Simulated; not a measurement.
# BN (triplet): correlated methods under varied settings

Aim: run BN (triplet) at one geometry under a spread of methods and options, and see what each costs and gives.

The runs use an electronic-structure code, Gaussian basis; the settings change from run to run.

15 further runs of the same task are left out: 5 that didn't finish, 10 set aside as unsound or not needed. Runs told in other sessions of the task aren't counted.

## 1. The system

The geometry is a PBE0/def2-TZVP stationary point (not a proven minimum).

2 atoms, charge 0, spin multiplicity 3.

Atoms are counted from 1 here; the program's logs count them from 0.

Bond lengths: B1–N2 1.315 Å.

## 2. CCSD(T) on ROHF/cc-pVTZ

in.yaml reads:

```yaml
crystal:
  periodic: [false, false, false]
  atoms:
    - {symbol: B, position_ang: [0.000000, 0.000000, 0.000000]}
    - {symbol: N, position_ang: [0.000000, 0.000000, 1.315453]}
basis:
  gaussian: {orbitals: cc-pVTZ, fitting: {mean_field: def2-universal-jkfit}}
magnetization: {spin_polarized: false, initial_magnetization: 2}
correlation: {method: ccsd_t, electrons: valence}
```

Run with:

```bash
$ dft run in.yaml --threads 1 --pin off --events-out ev --progress --plain --max-ram 2393MiB
```

Standard output:

```text
Functional definition: HF
  name "HF"
  cite "Fock, Z. Phys. 61, 126 (1930) doi:10.1007/BF01340294"
  parent pbe
  exchange = exact_x
  correlation = 0
152 factors; integrals over basis functions are off by at most 4.4e-1 eV
mean field evaluation 1: about -2148.3065 eV, gradient 1.9e1 eV
mean field evaluation 2: about -2148.5720 eV, gradient 1.7e1 eV
mean field evaluation 4: about -2149.9007 eV, gradient 2.4e0 eV
mean field evaluation 8: about -2149.9910 eV, gradient 1.3e-4 eV
mean field evaluation 16: about -2149.9909 eV, gradient 8.5e-2 eV
mean field evaluation 32: about -2149.9910 eV, gradient 7.9e-4 eV
mean field evaluation 64: about -2145.5551 eV, gradient 1.4e1 eV
mean field evaluation 96: about -2148.5736 eV, gradient 1.7e1 eV
mean field evaluation 128: about -2148.2743 eV, gradient 3.4e-5 eV
mean field -2149.99101215 eV, -79.0107123802 hartree, gradient 2.2e-6 eV, S^2 2.000000; 7 other end points of the search recorded, 0 dependent functions left out
mean field evaluation 160: about -2149.1240 eV, gradient 1.1e1 eV
mean field evaluation 192: about -2149.6755 eV, gradient 6.4e-1 eV
determinant -2149.99101215 eV, -79.0107123802 hartree, with singles and doubles -2156.65165556 eV, -79.2554865109 hartree
determinant -2149.06002357 eV, -78.9764991810 hartree, with singles and doubles -2155.18086846 eV, -79.2014360818 hartree
determinant -2148.27429580 eV, -78.9476242182 hartree, with singles and doubles -2155.22873895 eV, -79.2031952897 hartree
2 core orbitals not correlated: weight in the atoms' cores, before any rotation towards them, 1.000 or more for the frozen orbitals, at most 0.000 for the correlated occupied ones
reference -2149.99101215 eV, -79.0107123802 hartree; 5, 3 occupied and 53, 55 virtual orbitals, 152 factors
second order -6.10593729 eV of doubles, -0.06546427 eV of singles
cycle   1  -6.59456785 eV  change   -4.5e-1 eV  update   2.0e-2
cycle   2  -6.61747384 eV  change   -2.3e-2 eV  update   6.5e-3
cycle   3  -6.61746054 eV  change    1.3e-5 eV  update   3.9e-3
cycle   4  -6.62086938 eV  change   -3.4e-3 eV  update   2.4e-3
cycle   5  -6.62305352 eV  change   -2.2e-3 eV  update   1.5e-3
cycle   6  -6.62379139 eV  change   -7.4e-4 eV  update   5.6e-4
cycle   7  -6.62398852 eV  change   -2.0e-4 eV  update   2.3e-4
cycle   8  -6.62401159 eV  change   -2.3e-5 eV  update   6.1e-5
cycle   9  -6.62398315 eV  change    2.8e-5 eV  update   2.4e-5
cycle  10  -6.62397189 eV  change    1.1e-5 eV  update   1.0e-5
cycle  11  -6.62396964 eV  change    2.2e-6 eV  update   4.7e-6
perturbative correction -0.35010998 eV, -0.0128663044 hartree
Total energy: -2156.96509177 eV, -79.2670050791 hartree
```

It took 2.4 s on 1 thread of AMD EPYC 7B13, shared host.

From the report: correlation -6.9741 eV; T1 0.037; largest double amplitude 0.07.

## 3. CISD/cc-pVTZ

in.yaml reads:

```yaml
crystal:
  periodic: [false, false, false]
  atoms:
    - {symbol: B, position_ang: [0.000000, 0.000000, 0.000000]}
    - {symbol: N, position_ang: [0.000000, 0.000000, 1.315453]}
basis:
  gaussian: {orbitals: cc-pVTZ}
magnetization: {spin_polarized: false, initial_magnetization: 2}
correlation: {active_space: {ras: {orbitals: [3, 2, 53], electrons: 8, max_holes: 2, max_particles: 2}, fixed_orbitals: true}}
accuracy: high
```

Launched as before.

Standard output:

```text
Functional definition: HF
  name "HF"
  cite "Fock, Z. Phys. 61, 126 (1930) doi:10.1007/BF01340294"
  parent pbe
  exchange = exact_x
  correlation = 0
848 factors; integrals over basis functions are off by at most 2.6e-9 eV
mean field evaluation 1: about -2148.3034 eV, gradient 1.9e1 eV
mean field evaluation 2: about -2148.3062 eV, gradient 1.9e1 eV
mean field evaluation 4: about -2149.6581 eV, gradient 4.9e0 eV
mean field evaluation 8: about -2149.9909 eV, gradient 3.6e-1 eV
mean field evaluation 16: about -2146.0772 eV, gradient 2.6e1 eV
mean field evaluation 32: about -2149.9912 eV, gradient 2.1e-1 eV
mean field evaluation 64: about -2148.4115 eV, gradient 1.4e0 eV
mean field -2149.99170458 eV, -79.0107378266 hartree, gradient 3.0e-8 eV, S^2 2.000000; 7 other end points of the search recorded, 0 dependent functions left out
reference -2149.99170458 eV, -79.0107378266 hartree; 7, 5 occupied and 53, 55 virtual orbitals, 848 factors
state -2156.28512417 eV, -79.2420167306 hartree
Total energy: -2156.28512417 eV, -79.2420167306 hartree
```

It took 3.8 s on 1 thread of AMD EPYC 7B13, shared host.

From the report: 59,400 determinants.

## 4. CISD/cc-pCVTZ

in.yaml reads:

```yaml
crystal:
  periodic: [false, false, false]
  atoms:
    - {symbol: B, position_ang: [0.000000, 0.000000, 0.000000]}
    - {symbol: N, position_ang: [0.000000, 0.000000, 1.315453]}
basis:
  gaussian: {orbitals: cc-pCVTZ}
magnetization: {spin_polarized: false, initial_magnetization: 2}
correlation: {active_space: {ras: {orbitals: [3, 2, 79], electrons: 8, max_holes: 2, max_particles: 2}, fixed_orbitals: true}}
```

Launched as before.

Standard output:

```text
Functional definition: HF
  name "HF"
  cite "Fock, Z. Phys. 61, 126 (1930) doi:10.1007/BF01340294"
  parent pbe
  exchange = exact_x
  correlation = 0
541 factors; integrals over basis functions are off by at most 1.5e-3 eV
mean field evaluation 1: about -2148.3163 eV, gradient 1.9e1 eV
mean field evaluation 2: about -2148.3191 eV, gradient 1.9e1 eV
mean field evaluation 4: about -2149.6752 eV, gradient 5.0e0 eV
mean field evaluation 8: about -2150.0028 eV, gradient 8.2e-1 eV
mean field evaluation 16: about -2146.0866 eV, gradient 2.7e1 eV
mean field evaluation 32: about -2150.0099 eV, gradient 2.2e-3 eV
mean field evaluation 64: about -2150.0098 eV, gradient 2.4e-1 eV
mean field -2150.00994918 eV, -79.0114083033 hartree, gradient 3.1e-6 eV, S^2 2.000000; 7 other end points of the search recorded, 0 dependent functions left out
reference -2150.00994918 eV, -79.0114083033 hartree; 7, 5 occupied and 79, 81 virtual orbitals, 541 factors
state -2156.36431318 eV, -79.2449268731 hartree
Total energy: -2156.36431318 eV, -79.2449268731 hartree
```

Run time: 10 s. Hardware: 1 thread of AMD EPYC 7B13, shared host; peak memory 0.3 GiB.

From the report: 132,102 determinants.

## 5. BCCD(T) on ROHF/STO-3G

in.yaml reads:

```yaml
crystal:
  periodic: [false, false, false]
  atoms:
    - {symbol: B, position_ang: [0.000000, 0.000000, 0.000000]}
    - {symbol: N, position_ang: [0.000000, 0.000000, 1.315453]}
basis:
  gaussian: {orbitals: STO-3G}
magnetization: {spin_polarized: false, initial_magnetization: 2}
correlation: {method: bccd_t, electrons: outside_noble_gas}
output: {forces: true}
```

Launched as before.

Standard output:

```text
Functional definition: HF
  name "HF"
  cite "Fock, Z. Phys. 61, 126 (1930) doi:10.1007/BF01340294"
  parent pbe
  exchange = exact_x
  correlation = 0
129 factors; integrals over basis functions are off by at most 4.8e-5 eV
mean field evaluation 1: about -2119.2834 eV, gradient 1.4e1 eV
mean field evaluation 2: about -2119.2977 eV, gradient 1.4e1 eV
mean field evaluation 4: about -2120.4564 eV, gradient 3.6e0 eV
mean field evaluation 8: about -2120.8244 eV, gradient 2.9e-1 eV
mean field evaluation 16: about -2119.3048 eV, gradient 1.5e1 eV
mean field evaluation 32: about -2118.5670 eV, gradient 5.5e0 eV
mean field evaluation 64: about -2120.6802 eV, gradient 1.4e0 eV
mean field evaluation 96: about -2119.3666 eV, gradient 1.6e-3 eV
mean field evaluation 128: about -2119.2425 eV, gradient 6.7e-4 eV
mean field evaluation 160: about -2105.5378 eV, gradient 2.9e-4 eV
mean field evaluation 192: about -2119.2425 eV, gradient 1.4e-2 eV
mean field evaluation 224: about -2112.9525 eV, gradient 1.6e-1 eV
mean field evaluation 256: about -2111.8567 eV, gradient 1.8e0 eV
mean field -2120.82336722 eV, -77.9388211995 hartree, gradient 2.8e-6 eV, S^2 2.000000; 10 other end points of the search recorded, 0 dependent functions left out
mean field evaluation 288: about -2120.8043 eV, gradient 2.0e0 eV
mean field evaluation 320: about -2119.4392 eV, gradient 9.1e-4 eV
determinant -2120.82336722 eV, -77.9388211995 hartree, with singles and doubles -2123.73955558 eV, -78.0459891452 hartree
determinant -2119.36662772 eV, -77.8852870103 hartree, with singles and doubles -2121.17012849 eV, -77.9515644413 hartree
determinant -2119.24247016 eV, -77.8807243043 hartree, with singles and doubles -2122.78543330 eV, -78.0109257981 hartree
2 core orbitals not correlated: weight in the atoms' cores, before any rotation towards them, 1.000 or more for the frozen orbitals, at most 0.000 for the correlated occupied ones
reference -2120.82336722 eV, -77.9388211995 hartree; 5, 3 occupied and 3, 5 virtual orbitals, 129 factors
second order -2.38459640 eV of doubles, -0.01747914 eV of singles
cycle   1  -2.88628968 eV  change    3.0e-2 eV  update   3.6e-2
cycle   2  -2.85806602 eV  change    2.8e-2 eV  update   1.0e-2
cycle   3  -2.86123420 eV  change   -3.2e-3 eV  update   2.5e-3
cycle   4  -2.85892850 eV  change    2.3e-3 eV  update   1.3e-3
cycle   5  -2.85834028 eV  change    5.9e-4 eV  update   7.3e-4
cycle   6  -2.85829529 eV  change    4.5e-5 eV  update   4.3e-4
cycle   7  -2.85836595 eV  change   -7.1e-5 eV  update   1.6e-4
cycle   8  -2.85833745 eV  change    2.9e-5 eV  update   5.3e-5
cycle   9  -2.85830479 eV  change    3.3e-5 eV  update   2.1e-5
cycle  10  -2.85828225 eV  change    2.3e-5 eV  update   8.5e-6
cycle  11  -2.85827138 eV  change    1.1e-5 eV  update   3.8e-6
cycle  12  -2.85826909 eV  change    2.3e-6 eV  update   1.6e-6
cycle  13  -2.85826727 eV  change    1.8e-6 eV  update   6.3e-7
perturbative correction -0.17901887 eV, -0.0065788220 hartree
the calculation of the forces begins
Total energy: -2123.86065335 eV, -78.0504394062 hartree
Atom 0 at     0.000000     0.000000     0.000000 Å, force     0.000000    -0.000000    -2.655517 eV/Å
Atom 1 at     0.000000     0.000000     1.315453 Å, force     0.000000    -0.000000     2.655517 eV/Å
Dipole moment:     0.000000     0.000000    -0.280284 e Å
```

It took 0.57 s on 1 thread of AMD EPYC 7B13, shared host.

From the report: correlation -3.0373 eV; largest double amplitude 0.15.

## 6. NEVPT2(4,4)/def2-SVP

in.yaml reads:

```yaml
crystal:
  periodic: [false, false, false]
  atoms:
    - {symbol: B, position_ang: [0.000000, 0.000000, 0.000000]}
    - {symbol: N, position_ang: [0.000000, 0.000000, 1.315453]}
basis:
  gaussian: {orbitals: def2-SVP}
magnetization: {spin_polarized: false, initial_magnetization: 2}
correlation: {method: sc_nevpt2, electrons: outside_noble_gas, active_space: {window: {electrons: 4, orbitals: 4}}}
output: {forces: true}
```

Same command.

Standard output:

```text
Functional definition: HF
  name "HF"
  cite "Fock, Z. Phys. 61, 126 (1930) doi:10.1007/BF01340294"
  parent pbe
  exchange = exact_x
  correlation = 0
286 factors; integrals over basis functions are off by at most 1.1e-3 eV
mean field evaluation 1: about -2145.8582 eV, gradient 1.7e1 eV
mean field evaluation 2: about -2145.8599 eV, gradient 1.7e1 eV
mean field evaluation 4: about -2147.2042 eV, gradient 4.6e0 eV
mean field evaluation 8: about -2147.5127 eV, gradient 2.6e-1 eV
mean field evaluation 16: about -2146.4986 eV, gradient 1.3e-1 eV
mean field evaluation 32: about -2147.4606 eV, gradient 3.4e0 eV
mean field -2147.51355560 eV, -78.9196675315 hartree, gradient 3.6e-6 eV, S^2 2.000000; 7 other end points of the search recorded, 0 dependent functions left out
reference -2147.51355560 eV, -78.9196675315 hartree; 7, 5 occupied and 21, 23 virtual orbitals, 286 factors
state -2148.28451162 eV, -78.9479996426 hartree
state -2148.28451162 eV, -78.9479996426 hartree; corrected -2152.53884150 eV, -79.1043433820 hartree
the calculation of the forces begins
Total energy: -2152.53884150 eV, -79.1043433820 hartree
Atom 0 at     0.000000     0.000000     0.000000 Å, force    -0.000000     0.000000    -0.127109 eV/Å
Atom 1 at     0.000000     0.000000     1.315453 Å, force     0.000000    -0.000000     0.127109 eV/Å
Dipole moment:    -0.000000    -0.000000    -0.442080 e Å
```

Wall time 0.57 s (1 thread of AMD EPYC 7B13, shared host).

From the report: 10 determinants; active occupations 1.92, 1.00, 1.00, 0.08.

## 7. CCSD(T) on UHF/pcseg-2

in.yaml reads:

```yaml
crystal:
  periodic: [false, false, false]
  atoms:
    - {symbol: B, position_ang: [0.000000, 0.000000, 0.000000]}
    - {symbol: N, position_ang: [0.000000, 0.000000, 1.315453]}
basis:
  gaussian: {orbitals: pcseg-2, fitting: {mean_field: def2-universal-jkfit}}
magnetization: {spin_polarized: true, initial_magnetization: 2}
correlation: {method: ccsd_t, electrons: outside_noble_gas}
scf: {omitted_lower_state_checks: [cluster_reference]}
```

Launched as before.

Standard output:

```text
Functional definition: HF
  name "HF"
  cite "Fock, Z. Phys. 61, 126 (1930) doi:10.1007/BF01340294"
  parent pbe
  exchange = exact_x
  correlation = 0
these checks for a lower state are left out or cut short: cluster_reference
152 factors; integrals over basis functions are off by at most 5.2e-1 eV
mean field evaluation 1: about -2148.0003 eV, gradient 1.7e1 eV
mean field evaluation 2: about -2148.9820 eV, gradient 1.1e1 eV
mean field evaluation 4: about -2149.8272 eV, gradient 1.7e0 eV
mean field evaluation 8: about -2150.0232 eV, gradient 4.2e-1 eV
mean field evaluation 16: about -2147.3255 eV, gradient 1.8e1 eV
mean field evaluation 32: about -2149.1192 eV, gradient 8.1e-7 eV
mean field evaluation 64: about -2150.0421 eV, gradient 1.0e-1 eV
mean field evaluation 96: about -2148.3329 eV, gradient 1.5e0 eV
mean field -2150.04251700 eV, -79.0126051485 hartree, gradient 3.6e-6 eV, S^2 2.045743; 15 other end points of the search recorded, 0 dependent functions left out
2 core orbitals not correlated: weight in the atoms' cores, before any rotation towards them, 1.000 or more for the frozen orbitals, at most 0.000 for the correlated occupied ones
reference -2150.04251700 eV, -79.0126051485 hartree; 5, 3 occupied and 53, 55 virtual orbitals, 152 factors
second order -5.86779270 eV of doubles, -0.00000000 eV of singles
cycle   1  -6.05310880 eV  change   -1.9e-1 eV  update   7.9e-2
cycle   2  -6.27752423 eV  change   -2.2e-1 eV  update   3.3e-2
cycle   3  -6.37406757 eV  change   -9.7e-2 eV  update   2.7e-2
cycle   4  -6.38306200 eV  change   -9.0e-3 eV  update   1.3e-2
cycle   5  -6.39077350 eV  change   -7.7e-3 eV  update   7.2e-3
cycle   6  -6.39629387 eV  change   -5.5e-3 eV  update   3.0e-3
cycle   7  -6.39699248 eV  change   -7.0e-4 eV  update   1.4e-3
cycle   8  -6.39742617 eV  change   -4.3e-4 eV  update   6.6e-4
cycle   9  -6.39734610 eV  change    8.0e-5 eV  update   3.0e-4
cycle  10  -6.39738324 eV  change   -3.7e-5 eV  update   1.1e-4
cycle  11  -6.39740451 eV  change   -2.1e-5 eV  update   5.5e-5
cycle  12  -6.39737893 eV  change    2.6e-5 eV  update   2.5e-5
cycle  13  -6.39736889 eV  change    1.0e-5 eV  update   1.0e-5
cycle  14  -6.39736040 eV  change    8.5e-6 eV  update   4.4e-6
perturbative correction -0.32912643 eV, -0.0120951731 hartree
Total energy: -2156.76900383 eV, -79.2597989803 hartree
Checks for a lower state left out: cluster_reference
```

It took 1.9 s on 1 thread of AMD EPYC 7B13, shared host.

From the report: ⟨S²⟩ of the determinant 2.046 (pure triplet: 2.00); correlation -6.7265 eV; T1 0.041; largest double amplitude 0.05.

## 8. CCSDT/6-31G*

in.yaml reads:

```yaml
crystal:
  periodic: [false, false, false]
  atoms:
    - {symbol: B, position_ang: [0.000000, 0.000000, 0.000000]}
    - {symbol: N, position_ang: [0.000000, 0.000000, 1.315453]}
basis:
  gaussian: {orbitals: "6-31G*"}
magnetization: {spin_polarized: true, initial_magnetization: 2}
hamiltonian: {xc: {name: r2SCAN}}
correlation: {method: ccsdt, electrons: outside_noble_gas, diis_vectors: 4}
accuracy: high
scf: {lower_state_search: off}
```

The command is unchanged.

Standard output:

```text
Functional definition: r2SCAN
  name "r2SCAN"
  cite "Furness, Kaplan, Ning, Perdew & Sun, J. Phys. Chem. Lett. 11, 8208 (2020) doi:10.1021/acs.jpclett.0c02405"
  cite "Furness, Kaplan, Ning, Perdew & Sun, J. Phys. Chem. Lett. 11, 9248 (2020) doi:10.1021/acs.jpclett.0c03077"
  parent r2scan
  parameter k0 = 0.174
  parameter k1 = 0.065
  parameter a1 = 4.9479
  exchange = r2scan_x(k0 = k0, k1 = k1, a1 = a1)
  correlation = r2scan_c
these checks for a lower state are left out or cut short: stability, starts, cluster_reference, orbital_swaps, neighbouring_geometries, increment
537 factors; integrals over basis functions are off by at most 3.5e-9 eV
mean field evaluation 1: about -2155.7814 eV, gradient 2.8e1 eV
mean field evaluation 2: about -2155.7818 eV, gradient 2.8e1 eV
mean field evaluation 4: about -2159.2153 eV, gradient 8.4e0 eV
mean field evaluation 8: about -2159.7024 eV, gradient 1.5e-1 eV
mean field evaluation 16: about -2159.7026 eV, gradient 5.8e-6 eV
mean field -2159.70263272 eV, -79.3676078534 hartree, gradient 1.9e-8 eV, S^2 2.005445; 0 other end points of the search recorded, 0 dependent functions left out
2 core orbitals not correlated: weight in the atoms' cores, before any rotation towards them, 1.000 or more for the frozen orbitals, at most 0.000 for the correlated occupied ones
reference -2149.10855718 eV, -78.9782827582 hartree; 5, 3 occupied and 23, 25 virtual orbitals, 537 factors
second order -5.37254985 eV of doubles, -0.18605640 eV of singles
cycle   1  -5.42267265 eV  change    1.3e-1 eV  update   1.1e-1
cycle   2  -5.75252142 eV  change   -3.3e-1 eV  update   6.7e-2
cycle   3  -5.99717400 eV  change   -2.4e-1 eV  update   2.5e-2
cycle   4  -6.01432957 eV  change   -1.7e-2 eV  update   1.3e-2
cycle   5  -6.00464054 eV  change    9.7e-3 eV  update   9.0e-3
cycle   6  -6.02184755 eV  change   -1.7e-2 eV  update   4.4e-3
cycle   7  -6.01647142 eV  change    5.4e-3 eV  update   2.5e-3
cycle   8  -6.02090553 eV  change   -4.4e-3 eV  update   1.0e-3
cycle   9  -6.02236633 eV  change   -1.5e-3 eV  update   4.7e-4
cycle  10  -6.02282096 eV  change   -4.5e-4 eV  update   2.8e-4
cycle  11  -6.02311084 eV  change   -2.9e-4 eV  update   1.6e-4
cycle  12  -6.02297237 eV  change    1.4e-4 eV  update   1.1e-4
cycle  13  -6.02313685 eV  change   -1.6e-4 eV  update   5.3e-5
cycle  14  -6.02309297 eV  change    4.4e-5 eV  update   3.5e-5
cycle  15  -6.02310914 eV  change   -1.6e-5 eV  update   2.0e-5
cycle  16  -6.02311142 eV  change   -2.3e-6 eV  update   1.1e-5
cycle  17  -6.02310343 eV  change    8.0e-6 eV  update   7.1e-6
cycle  18  -6.02309811 eV  change    5.3e-6 eV  update   4.2e-6
cycle  19  -6.02309599 eV  change    2.1e-6 eV  update   2.3e-6
cycle  20  -6.02309448 eV  change    1.5e-6 eV  update   1.4e-6
cycle  21  -6.02309502 eV  change   -5.4e-7 eV  update   8.8e-7
cycle  22  -6.02309516 eV  change   -1.4e-7 eV  update   6.3e-7
cycle  23  -6.02309553 eV  change   -3.7e-7 eV  update   4.1e-7
cycle  24  -6.02309547 eV  change    6.3e-8 eV  update   2.9e-7
cycle  25  -6.02309555 eV  change   -8.2e-8 eV  update   1.8e-7
cycle  26  -6.02309546 eV  change    9.0e-8 eV  update   1.0e-7
cycle  27  -6.02309543 eV  change    3.7e-8 eV  update   6.8e-8
cycle  28  -6.02309542 eV  change    1.0e-8 eV  update   4.4e-8
cycle  29  -6.02309541 eV  change    6.3e-9 eV  update   3.8e-8
cycle  30  -6.02309543 eV  change   -2.5e-8 eV  update   2.3e-8
cycle  31  -6.02309542 eV  change    9.5e-9 eV  update   1.5e-8
cycle  32  -6.02309543 eV  change  -9.9e-10 eV  update   7.2e-9
cycle  33  -6.02309541 eV  change    1.2e-8 eV  update   4.4e-9
cycle  34  -6.02309541 eV  change    2.8e-9 eV  update   2.4e-9
cycle  35  -6.02309541 eV  change    1.6e-9 eV  update   1.1e-9
cycle  36  -6.02309541 eV  change   4.9e-10 eV  update  7.0e-10
Total energy: -2155.13165259 eV, -79.1996274319 hartree
Checks for a lower state left out: stability, starts, cluster_reference, orbital_swaps, neighbouring_geometries, increment
```

Run time: 4.5 s. Hardware: 1 thread of AMD EPYC 7B13, shared host.

From the report: ⟨S²⟩ of the determinant 2.005 (pure triplet: 2.00); correlation -6.0231 eV; T1 0.010; largest double amplitude 0.11. The orbitals are Kohn-Sham ones, so correlation energy and T1 don't compare with those on Hartree-Fock orbitals.

(Part 1 of 2 ends here.)
